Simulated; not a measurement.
**Si2P (quartet): PBE, r2SCAN, PBE0, B3LYP over vertical spin and charge gaps and displaced geometries, cc-pVDZ**

Aim: run Si2P (quartet) with these functionals over vertical spin and charge gaps and displaced geometries, and hold them against the top wave-function level at the same points.

Method: cc-pVDZ, all electrons in the functionals; program: unnamed code, Gaussian basis.

Plan: PBE, r2SCAN, PBE0, B3LYP, at charge 0, quartet; charge 0, doublet; charge 0, sextet; charge 1, triplet; charge 1, quintet; displaced geometry v1; displaced geometry v2.

31 further runs of the same task are left out: 2 for a known fault of the program, 16 that didn't finish, 13 set aside as unsound or not needed. Runs told in other sessions of the task aren't counted.

### 1 The system

The geometry is a PBE0/def2-TZVP stationary point (not a proven minimum).

3 atoms, charge 0, spin multiplicity 4.

Atoms are counted from 1 here; the program's logs count them from 0.

Bond lengths: P1–Si2 2.102 Å, Si2–Si3 2.227 Å. Angles: P1–Si2–Si3 180.0°.

Geometry (Å):

```xyz
3
charge 0, multiplicity 4
P     0.0000    0.0000   -2.1439
Si    0.0000    0.0000   -0.0417
Si    0.0000    0.0000    2.1856
```

No dispersion term is added. B3LYP takes the VWN-RPA correlation.

The geometry shown and the zero of energy belong to the point charge 0, quartet. The yardstick, UCCSD(T), and other wave-function levels (R restricted, U unrestricted, valence and pair active spaces) come from earlier runs.

### 2 PBE, charge 0, quartet

in.yaml reads:

```yaml
crystal:
  periodic: [false, false, false]
  atoms:
    - {symbol: P, position_ang: [0.000000, 0.000000, -2.143900]}
    - {symbol: Si, position_ang: [0.000000, 0.000000, -0.041700]}
    - {symbol: Si, position_ang: [0.000000, 0.000000, 2.185600]}
basis:
  gaussian: {orbitals: cc-pVDZ}
magnetization: {spin_polarized: true, initial_magnetization: 3}
hamiltonian: {xc: {name: PBE}}
output: {orbitals: {seedname: orbitals}}
```

Command:

```bash
> dft run in.yaml --threads 1 --pin off --events-out ev --progress --plain --max-ram 2393MiB
```

The program printed, cut to the lines that bear on the results:

```text
Functional definition: PBE
  name "PBE"
  cite "Perdew, Burke & Ernzerhof, Phys. Rev. Lett. 77, 3865 (1996) doi:10.1103/PhysRevLett.77.3865"
  parent pbe
[...]
562 factors; integrals over basis functions are off by at most 7.5e-4 eV
[...]
mean field -25027.79346415 eV, -919.7544453596 hartree, gradient 5.2e-6 eV, S^2 3.766553; 7 other end points of the search recorded, 0 dependent functions left out
reference -25027.79349500 eV, -919.7544464935 hartree; 23, 20 occupied and 31, 34 virtual orbitals, 562 factors
Total energy: -25027.79349500 eV, -919.7544464935 hartree
```

It took 7.5 s on 1 thread of Arm Neoverse V1, shared host.

From the report: ⟨S²⟩ of the determinant 3.767 (pure quartet: 3.75).

### 3 PBE, charge 0, doublet

in.yaml: that of step 2 with these lines changed.

```diff
@@ -8,3 +8,3 @@
   gaussian: {orbitals: cc-pVDZ}
-magnetization: {spin_polarized: true, initial_magnetization: 3}
+magnetization: {spin_polarized: true, initial_magnetization: 1}
 hamiltonian: {xc: {name: PBE}}
```

Launched as before.

The program printed, cut to the lines that bear on the results:

```text
Functional definition: PBE
  name "PBE"
  cite "Perdew, Burke & Ernzerhof, Phys. Rev. Lett. 77, 3865 (1996) doi:10.1103/PhysRevLett.77.3865"
  parent pbe
[...]
562 factors; integrals over basis functions are off by at most 7.5e-4 eV
[...]
mean field -25028.52404415 eV, -919.7812936796 hartree, gradient 4.0e-6 eV, S^2 0.767030; 12 other end points of the search recorded, 0 dependent functions left out
reference -25028.52407254 eV, -919.7812947230 hartree; 22, 21 occupied and 32, 33 virtual orbitals, 562 factors
Total energy: -25028.52407254 eV, -919.7812947230 hartree
```

Wall time 14 s (1 thread of Arm Neoverse V1, shared host).

From the report: ⟨S²⟩ of the determinant 0.767 (pure doublet: 0.75).

From charge 0, quartet: -0.731 eV.

### 4 PBE, charge 0, sextet

in.yaml: that of step 3 with these lines changed.

```diff
@@ -8,3 +8,3 @@
   gaussian: {orbitals: cc-pVDZ}
-magnetization: {spin_polarized: true, initial_magnetization: 1}
+magnetization: {spin_polarized: true, initial_magnetization: 5}
 hamiltonian: {xc: {name: PBE}}
```

Launched as before.

The program printed, cut to the lines that bear on the results:

```text
Functional definition: PBE
  name "PBE"
  cite "Perdew, Burke & Ernzerhof, Phys. Rev. Lett. 77, 3865 (1996) doi:10.1103/PhysRevLett.77.3865"
  parent pbe
[...]
562 factors; integrals over basis functions are off by at most 7.5e-4 eV
[...]
mean field -25024.58977692 eV, -919.6367120258 hartree, gradient 2.5e-6 eV, S^2 8.773162; 15 other end points of the search recorded, 0 dependent functions left out
reference -25024.58980830 eV, -919.6367131788 hartree; 24, 19 occupied and 30, 35 virtual orbitals, 562 factors
Total energy: -25024.58980830 eV, -919.6367131788 hartree
```

Run time: 15 s. Hardware: 1 thread of Arm Neoverse V1, shared host.

From the report: ⟨S²⟩ of the determinant 8.773 (pure sextet: 8.75).

From charge 0, quartet: +3.204 eV.

### 5 PBE, charge 1, triplet

in.yaml: that of step 4 with these lines changed.

```diff
@@ -8,3 +8,4 @@
   gaussian: {orbitals: cc-pVDZ}
-magnetization: {spin_polarized: true, initial_magnetization: 5}
+total_charge: 1
+magnetization: {spin_polarized: true, initial_magnetization: 2}
 hamiltonian: {xc: {name: PBE}}
```

The command is unchanged.

The program printed, cut to the lines that bear on the results:

```text
Functional definition: PBE
  name "PBE"
  cite "Perdew, Burke & Ernzerhof, Phys. Rev. Lett. 77, 3865 (1996) doi:10.1103/PhysRevLett.77.3865"
  parent pbe
[...]
562 factors; integrals over basis functions are off by at most 7.5e-4 eV
[...]
mean field -25019.99740878 eV, -919.4679456094 hartree, gradient 1.4e-5 eV, S^2 2.015370; 15 other end points of the search recorded, 0 dependent functions left out
reference -25019.99743841 eV, -919.4679466982 hartree; 22, 20 occupied and 32, 34 virtual orbitals, 562 factors
Total energy: -25019.99743841 eV, -919.4679466982 hartree
```

Wall time 14 s (1 thread of Arm Neoverse V1, shared host).

From the report: ⟨S²⟩ of the determinant 2.015 (pure triplet: 2.00).

From charge 0, quartet: +7.796 eV.

### 6 PBE, charge 1, quintet

in.yaml: that of step 5 with these lines changed.

```diff
@@ -9,3 +9,3 @@
 total_charge: 1
-magnetization: {spin_polarized: true, initial_magnetization: 2}
+magnetization: {spin_polarized: true, initial_magnetization: 4}
 hamiltonian: {xc: {name: PBE}}
```

Same command.

The program printed, cut to the lines that bear on the results:

```text
Functional definition: PBE
  name "PBE"
  cite "Perdew, Burke & Ernzerhof, Phys. Rev. Lett. 77, 3865 (1996) doi:10.1103/PhysRevLett.77.3865"
  parent pbe
[...]
562 factors; integrals over basis functions are off by at most 7.5e-4 eV
[...]
mean field -25019.20611809 eV, -919.4388662126 hartree, gradient 5.1e-6 eV, S^2 6.017905; 5 other end points of the search recorded, 0 dependent functions left out
reference -25019.20615054 eV, -919.4388674054 hartree; 23, 19 occupied and 31, 35 virtual orbitals, 562 factors
Total energy: -25019.20615054 eV, -919.4388674054 hartree
```

Run time: 6.5 s. Hardware: 1 thread of Arm Neoverse V1, shared host.

From the report: ⟨S²⟩ of the determinant 6.018 (pure quintet: 6.00).

From charge 0, quartet: +8.587 eV.

### 7 PBE, displaced geometry v1

in.yaml reads:

```yaml
crystal:
  periodic: [false, false, false]
  atoms:
    - {symbol: P, position_ang: [-0.015433, -0.009008, -2.122260]}
    - {symbol: Si, position_ang: [-0.016266, -0.025151, -0.031213]}
    - {symbol: Si, position_ang: [0.031698, 0.034159, 2.153473]}
basis:
  gaussian: {orbitals: cc-pVDZ}
magnetization: {spin_polarized: true, initial_magnetization: 3}
hamiltonian: {xc: {name: PBE}}
output: {orbitals: {seedname: orbitals}}
```

Launched as before.

The program printed, cut to the lines that bear on the results:

```text
Functional definition: PBE
  name "PBE"
  cite "Perdew, Burke & Ernzerhof, Phys. Rev. Lett. 77, 3865 (1996) doi:10.1103/PhysRevLett.77.3865"
  parent pbe
[...]
562 factors; integrals over basis functions are off by at most 7.7e-4 eV
[...]
mean field -25027.74853503 eV, -919.7527942452 hartree, gradient 4.8e-6 eV, S^2 3.766417; 7 other end points of the search recorded, 0 dependent functions left out
reference -25027.74856587 eV, -919.7527953785 hartree; 23, 20 occupied and 31, 34 virtual orbitals, 562 factors
Total energy: -25027.74856587 eV, -919.7527953785 hartree
```

Run time: 21 s. Hardware: 1 thread of Arm Neoverse V1, shared host.

From the report: ⟨S²⟩ of the determinant 3.766 (pure quartet: 3.75).

From charge 0, quartet: +0.045 eV.

### 8 PBE, displaced geometry v2

in.yaml reads:

```yaml
crystal:
  periodic: [false, false, false]
  atoms:
    - {symbol: P, position_ang: [0.084376, 0.005225, -2.148902]}
    - {symbol: Si, position_ang: [-0.080498, 0.013599, -0.035109]}
    - {symbol: Si, position_ang: [-0.003878, -0.018825, 2.184011]}
basis:
  gaussian: {orbitals: cc-pVDZ}
magnetization: {spin_polarized: true, initial_magnetization: 3}
hamiltonian: {xc: {name: PBE}}
output: {orbitals: {seedname: orbitals}}
```

Same command.

The program printed, cut to the lines that bear on the results:

```text
Functional definition: PBE
  name "PBE"
  cite "Perdew, Burke & Ernzerhof, Phys. Rev. Lett. 77, 3865 (1996) doi:10.1103/PhysRevLett.77.3865"
  parent pbe
[...]
562 factors; integrals over basis functions are off by at most 7.6e-4 eV
[...]
mean field -25027.79845909 eV, -919.7546289206 hartree, gradient 4.4e-6 eV, S^2 3.767475; 7 other end points of the search recorded, 0 dependent functions left out
reference -25027.79849030 eV, -919.7546300673 hartree; 23, 20 occupied and 31, 34 virtual orbitals, 562 factors
Total energy: -25027.79849030 eV, -919.7546300673 hartree
```

Run time: 25 s. Hardware: 1 thread of Arm Neoverse V1, shared host.

From the report: ⟨S²⟩ of the determinant 3.767 (pure quartet: 3.75).

From charge 0, quartet: -0.005 eV.

### 9 r2SCAN, charge 0, quartet

in.yaml reads:

```yaml
crystal:
  periodic: [false, false, false]
  atoms:
    - {symbol: P, position_ang: [0.000000, 0.000000, -2.143900]}
    - {symbol: Si, position_ang: [0.000000, 0.000000, -0.041700]}
    - {symbol: Si, position_ang: [0.000000, 0.000000, 2.185600]}
basis:
  gaussian: {orbitals: cc-pVDZ}
magnetization: {spin_polarized: true, initial_magnetization: 3}
hamiltonian: {xc: {name: r2SCAN}}
output: {forces: true}
```

The command is unchanged.

The program printed:

```text
Functional definition: r2SCAN
  name "r2SCAN"
  cite "Furness, Kaplan, Ning, Perdew & Sun, J. Phys. Chem. Lett. 11, 8208 (2020) doi:10.1021/acs.jpclett.0c02405"
  cite "Furness, Kaplan, Ning, Perdew & Sun, J. Phys. Chem. Lett. 11, 9248 (2020) doi:10.1021/acs.jpclett.0c03077"
  parent r2scan
  parameter k0 = 0.174
  parameter k1 = 0.065
  parameter a1 = 4.9479
  exchange = r2scan_x(k0 = k0, k1 = k1, a1 = a1)
  correlation = r2scan_c
562 factors; integrals over basis functions are off by at most 7.5e-4 eV
mean field evaluation 1: about -25037.2725 eV, gradient 6.9e0 eV
mean field evaluation 2: about -25036.6547 eV, gradient 1.0e1 eV
mean field evaluation 4: about -25037.7756 eV, gradient 9.4e-1 eV
mean field evaluation 8: about -25037.7856 eV, gradient 3.9e-2 eV
mean field evaluation 16: about -25037.7857 eV, gradient 5.9e-5 eV
mean field evaluation 32: about -25037.2986 eV, gradient 2.4e-5 eV
mean field evaluation 64: about -25037.6504 eV, gradient 1.2e0 eV
mean field -25037.78565035 eV, -920.1216514298 hartree, gradient 2.1e-5 eV, S^2 3.789782; 7 other end points of the search recorded, 0 dependent functions left out
the calculation of the forces begins
reference -25037.78565974 eV, -920.1216517748 hartree; 23, 20 occupied and 31, 34 virtual orbitals, 562 factors
Total energy: -25037.78565974 eV, -920.1216517748 hartree
Atom 0 at     0.000000     0.000000    -2.143900 Å, force    -0.000000    -0.000000    -0.585697 eV/Å
Atom 1 at     0.000000     0.000000    -0.041700 Å, force    -0.000000    -0.000000     0.299461 eV/Å
Atom 2 at     0.000000     0.000000     2.185600 Å, force     0.000000     0.000000     0.286235 eV/Å
Dipole moment:    -0.000000    -0.000000     0.041431 e Å
```

Run time: 18 s. Hardware: 1 thread of Arm Neoverse V1, shared host.

From the report: ⟨S²⟩ of the determinant 3.790 (pure quartet: 3.75).

### 10 r2SCAN, charge 0, doublet

in.yaml: that of step 9 with these lines changed.

```diff
@@ -8,3 +8,3 @@
   gaussian: {orbitals: cc-pVDZ}
-magnetization: {spin_polarized: true, initial_magnetization: 3}
+magnetization: {spin_polarized: true, initial_magnetization: 1}
 hamiltonian: {xc: {name: r2SCAN}}
```

Launched as before.

The program printed:

```text
Functional definition: r2SCAN
  name "r2SCAN"
  cite "Furness, Kaplan, Ning, Perdew & Sun, J. Phys. Chem. Lett. 11, 8208 (2020) doi:10.1021/acs.jpclett.0c02405"
  cite "Furness, Kaplan, Ning, Perdew & Sun, J. Phys. Chem. Lett. 11, 9248 (2020) doi:10.1021/acs.jpclett.0c03077"
  parent r2scan
  parameter k0 = 0.174
  parameter k1 = 0.065
  parameter a1 = 4.9479
  exchange = r2scan_x(k0 = k0, k1 = k1, a1 = a1)
  correlation = r2scan_c
562 factors; integrals over basis functions are off by at most 7.5e-4 eV
mean field evaluation 1: about -25036.3046 eV, gradient 1.4e1 eV
mean field evaluation 2: about -24987.2655 eV, gradient 6.3e1 eV
mean field evaluation 4: about -25037.9357 eV, gradient 6.5e0 eV
mean field evaluation 8: about -25038.3047 eV, gradient 1.6e-1 eV
mean field evaluation 16: about -25038.3326 eV, gradient 2.3e-1 eV
mean field evaluation 32: about -25036.4957 eV, gradient 4.3e0 eV
mean field evaluation 64: about -25038.3429 eV, gradient 7.2e-6 eV
mean field evaluation 96: about -25034.4705 eV, gradient 1.4e1 eV
mean field evaluation 128: about -25037.5673 eV, gradient 8.4e-2 eV
mean field -25038.34291524 eV, -920.1421305367 hartree, gradient 1.7e-5 eV, S^2 1.109893; 12 other end points of the search recorded, 0 dependent functions left out
the calculation of the forces begins
reference -25038.34292437 eV, -920.1421308723 hartree; 22, 21 occupied and 32, 33 virtual orbitals, 562 factors
Total energy: -25038.34292437 eV, -920.1421308723 hartree
Atom 0 at     0.000000     0.000000    -2.143900 Å, force     0.000000     0.000000     0.980213 eV/Å
Atom 1 at     0.000000     0.000000    -0.041700 Å, force    -0.000000    -0.000000    -1.315827 eV/Å
Atom 2 at     0.000000     0.000000     2.185600 Å, force     0.000000     0.000000     0.335614 eV/Å
Dipole moment:    -0.000000    -0.000000     0.270946 e Å
```

Run time: 37 s. Hardware: 1 thread of Arm Neoverse V1, shared host.

From the report: ⟨S²⟩ of the determinant 1.110 (pure doublet: 0.75).

From charge 0, quartet: -0.557 eV.

### 11 r2SCAN, charge 0, sextet

in.yaml: that of step 10 with these lines changed.

```diff
@@ -8,4 +8,3 @@
   gaussian: {orbitals: cc-pVDZ}
-magnetization: {spin_polarized: true, initial_magnetization: 1}
+magnetization: {spin_polarized: true, initial_magnetization: 5}
 hamiltonian: {xc: {name: r2SCAN}}
-output: {forces: true}
```

Launched as before.

The program printed, cut to the lines that bear on the results:

```text
Functional definition: r2SCAN
  name "r2SCAN"
  cite "Furness, Kaplan, Ning, Perdew & Sun, J. Phys. Chem. Lett. 11, 8208 (2020) doi:10.1021/acs.jpclett.0c02405"
  cite "Furness, Kaplan, Ning, Perdew & Sun, J. Phys. Chem. Lett. 11, 9248 (2020) doi:10.1021/acs.jpclett.0c03077"
  parent r2scan
[...]
562 factors; integrals over basis functions are off by at most 7.5e-4 eV
[...]
mean field -25034.66236225 eV, -920.0068727091 hartree, gradient 4.9e-6 eV, S^2 8.801753; 13 other end points of the search recorded, 0 dependent functions left out
reference -25034.66237208 eV, -920.0068730705 hartree; 24, 19 occupied and 30, 35 virtual orbitals, 562 factors
Total energy: -25034.66237208 eV, -920.0068730705 hartree
```

Run time: 36 s. Hardware: 1 thread of Arm Neoverse V1, shared host.

From the report: ⟨S²⟩ of the determinant 8.802 (pure sextet: 8.75).

From charge 0, quartet: +3.123 eV.

### 12 r2SCAN, charge 1, triplet

in.yaml: that of step 11 with these lines changed.

```diff
@@ -8,3 +8,4 @@
   gaussian: {orbitals: cc-pVDZ}
-magnetization: {spin_polarized: true, initial_magnetization: 5}
+total_charge: 1
+magnetization: {spin_polarized: true, initial_magnetization: 2}
 hamiltonian: {xc: {name: r2SCAN}}
```

Same command.

The program printed, cut to the lines that bear on the results:

```text
Functional definition: r2SCAN
  name "r2SCAN"
  cite "Furness, Kaplan, Ning, Perdew & Sun, J. Phys. Chem. Lett. 11, 8208 (2020) doi:10.1021/acs.jpclett.0c02405"
  cite "Furness, Kaplan, Ning, Perdew & Sun, J. Phys. Chem. Lett. 11, 9248 (2020) doi:10.1021/acs.jpclett.0c03077"
  parent r2scan
[...]
562 factors; integrals over basis functions are off by at most 7.5e-4 eV
[...]
mean field -25029.78726260 eV, -919.8277161013 hartree, gradient 1.3e-5 eV, S^2 2.199857; 16 other end points of the search recorded, 0 dependent functions left out
reference -25029.78727247 eV, -919.8277164642 hartree; 22, 20 occupied and 32, 34 virtual orbitals, 562 factors
Total energy: -25029.78727247 eV, -919.8277164642 hartree
```

It took 39 s on 1 thread of Arm Neoverse V1, shared host.

From the report: ⟨S²⟩ of the determinant 2.200 (pure triplet: 2.00).

From charge 0, quartet: +7.998 eV.

### 13 r2SCAN, charge 1, quintet

in.yaml: that of step 12 with these lines changed.

```diff
@@ -9,3 +9,3 @@
 total_charge: 1
-magnetization: {spin_polarized: true, initial_magnetization: 2}
+magnetization: {spin_polarized: true, initial_magnetization: 4}
 hamiltonian: {xc: {name: r2SCAN}}
```

The command is unchanged.

The program printed, cut to the lines that bear on the results:

```text
Functional definition: r2SCAN
  name "r2SCAN"
  cite "Furness, Kaplan, Ning, Perdew & Sun, J. Phys. Chem. Lett. 11, 8208 (2020) doi:10.1021/acs.jpclett.0c02405"
  cite "Furness, Kaplan, Ning, Perdew & Sun, J. Phys. Chem. Lett. 11, 9248 (2020) doi:10.1021/acs.jpclett.0c03077"
  parent r2scan
[...]
562 factors; integrals over basis functions are off by at most 7.5e-4 eV
[...]
mean field -25029.11983232 eV, -919.8031884908 hartree, gradient 1.1e-5 eV, S^2 6.037285; 6 other end points of the search recorded, 0 dependent functions left out
reference -25029.11984269 eV, -919.8031888720 hartree; 23, 19 occupied and 31, 35 virtual orbitals, 562 factors
Total energy: -25029.11984269 eV, -919.8031888720 hartree
```

Run time: 18 s. Hardware: 1 thread of Arm Neoverse V1, shared host.

From the report: ⟨S²⟩ of the determinant 6.037 (pure quintet: 6.00).

From charge 0, quartet: +8.666 eV.

### 14 r2SCAN, displaced geometry v1

in.yaml reads:

```yaml
crystal:
  periodic: [false, false, false]
  atoms:
    - {symbol: P, position_ang: [-0.015433, -0.009008, -2.122260]}
    - {symbol: Si, position_ang: [-0.016266, -0.025151, -0.031213]}
    - {symbol: Si, position_ang: [0.031698, 0.034159, 2.153473]}
basis:
  gaussian: {orbitals: cc-pVDZ}
magnetization: {spin_polarized: true, initial_magnetization: 3}
hamiltonian: {xc: {name: r2SCAN}}
output: {forces: true}
```

Launched as before.

The program printed:

```text
Functional definition: r2SCAN
  name "r2SCAN"
  cite "Furness, Kaplan, Ning, Perdew & Sun, J. Phys. Chem. Lett. 11, 8208 (2020) doi:10.1021/acs.jpclett.0c02405"
  cite "Furness, Kaplan, Ning, Perdew & Sun, J. Phys. Chem. Lett. 11, 9248 (2020) doi:10.1021/acs.jpclett.0c03077"
  parent r2scan
  parameter k0 = 0.174
  parameter k1 = 0.065
  parameter a1 = 4.9479
  exchange = r2scan_x(k0 = k0, k1 = k1, a1 = a1)
  correlation = r2scan_c
562 factors; integrals over basis functions are off by at most 7.7e-4 eV
mean field evaluation 1: about -25037.2484 eV, gradient 6.8e0 eV
mean field evaluation 2: about -25037.0712 eV, gradient 8.2e0 eV
mean field evaluation 4: about -25037.7429 eV, gradient 9.6e-1 eV
mean field evaluation 8: about -25037.7531 eV, gradient 4.3e-2 eV
mean field evaluation 16: about -25037.7532 eV, gradient 3.3e-5 eV
mean field evaluation 32: about -25037.7532 eV, gradient 5.2e-4 eV
mean field evaluation 64: about -25037.7463 eV, gradient 2.1e-1 eV
mean field evaluation 96: about -25037.7531 eV, gradient 3.1e-3 eV
mean field evaluation 128: about -25037.7517 eV, gradient 3.0e-1 eV
mean field evaluation 160: about -25037.7532 eV, gradient 5.2e-5 eV
mean field -25037.75319869 eV, -920.1204588533 hartree, gradient 4.9e-10 eV, S^2 3.789306; 10 other end points of the search recorded, 0 dependent functions left out
the calculation of the forces begins
reference -25037.75320804 eV, -920.1204591968 hartree; 23, 20 occupied and 31, 34 virtual orbitals, 562 factors
Total energy: -25037.75320804 eV, -920.1204591968 hartree
Atom 0 at    -0.015433    -0.009008    -2.122260 Å, force    -0.007785    -0.006051    -0.858297 eV/Å
Atom 1 at    -0.016266    -0.025151    -0.031213 Å, force    -0.003871    -0.005847    -0.026902 eV/Å
Atom 2 at     0.031698     0.034159     2.153473 Å, force     0.011656     0.011898     0.885199 eV/Å
Dipole moment:    -0.002094    -0.004233     0.028845 e Å
```

Wall time 2.3 min (1 thread of Arm Neoverse V1, shared host).

From the report: ⟨S²⟩ of the determinant 3.789 (pure quartet: 3.75).

From charge 0, quartet: +0.032 eV.

(Part 1 of 3 ends here.)
